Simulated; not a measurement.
**Property card for Cu**

Cu:
```cif
data_Cu
_chemical_formula_sum 'Cu1'
_space_group_name_H-M_alt 'P 1'
_space_group_IT_number 1
_cell_length_a 2.53071
_cell_length_b 2.53071
_cell_length_c 2.53071
_cell_angle_alpha 60.000
_cell_angle_beta 60.000
_cell_angle_gamma 60.000
loop_
_space_group_symop_operation_xyz
  'x, y, z'
loop_
_atom_site_label
_atom_site_type_symbol
_atom_site_fract_x
_atom_site_fract_y
_atom_site_fract_z
_atom_site_occupancy
Cu1 Cu 0.00000 0.00000 0.00000 1
```

Space group Fm-3m (No. 225), fcc (Cu type); conventional cell a = b = c = 3.579 Å, α = β = γ = 90.00°.

Method: the unnamed program at the r²SCAN level (PAW). Structure relaxed to zero pressure with the same functional. Other levels are named where they apply.

### Cell and energy

Volume per atom: 11.46 Å³
Density: 9.21 g/cm³

### Electronic structure

- Electronic character = metallic (no gap)
- Density of states at the Fermi level = 0.29 states/eV per atom (mean over ±0.08 eV)

### Mechanics

* **Bulk modulus (Birch–Murnaghan fit)**: 163 GPa
* **Pressure derivative B′**: 5.0
* **Elastic constants (relaxed ions, GPa)**: C11 = 202, C12 = 144, C44 = 91.4
* **Mechanical stability**: stable (all eigenvalues of C positive)
* **Hill bulk and shear moduli**: 163 and 57.7 GPa
* **Young's modulus**: 155 GPa
* **Poisson's ratio**: 0.34
* **Debye temperature from the elastic constants**: 371 K

Measured values beside these (the calculation is for a static lattice, so differences also hold thermal and zero-point effects unless the basis says static lattice):

| quantity | measured | r²SCAN | basis and source |
|---|---|---|---|
| a (Å) | 3.595 | 3.579 | static lattice; 0 K; as given in Gábor I. Csonka, John P. Perdew, Adrienn Ruzsinszky et al., Physical Review B (2009), arXiv:0903.4037 |
| B₀ (GPa) | 144 | 163 | static lattice; 0 K; 0 K value with the zero-point phonon effect removed; as given in Daniel Mejia-Rodriguez, S. B. Trickey, Physical review. B. (2018), arXiv:1807.09216 |
| C11 (GPa) | 176 | 202 | 0 K or low temperature; 0 K; extrapolated to 0 K; zero-point effects included; as given in Cristiano Malica, Andrea Dal Corso, Journal of Physics Condensed Matter (2021), arXiv:2109.00459 |
| C12 (GPa) | 125 | 144 | 0 K or low temperature; 0 K; extrapolated to 0 K; zero-point effects included; as given in Cristiano Malica, Andrea Dal Corso, Journal of Physics Condensed Matter (2021), arXiv:2109.00459 |
| C44 (GPa) | 81.8 | 91.4 | 0 K or low temperature; 0 K; extrapolated to 0 K; zero-point effects included; as given in Cristiano Malica, Andrea Dal Corso, Journal of Physics Condensed Matter (2021), arXiv:2109.00459 |

The cell was relaxed with r²SCAN under the symmetry of its start. The run is not spin-polarised. As this level gives no gap, shear constants depend on the k-mesh and smearing (Fermi–Dirac, 0.1 eV here).

Potentials: the earlier of the program's two PAW sets. The files were generated under PBE; for other functionals the program regenerates the frozen cores, and for LDA and PBEsol the local potential too.
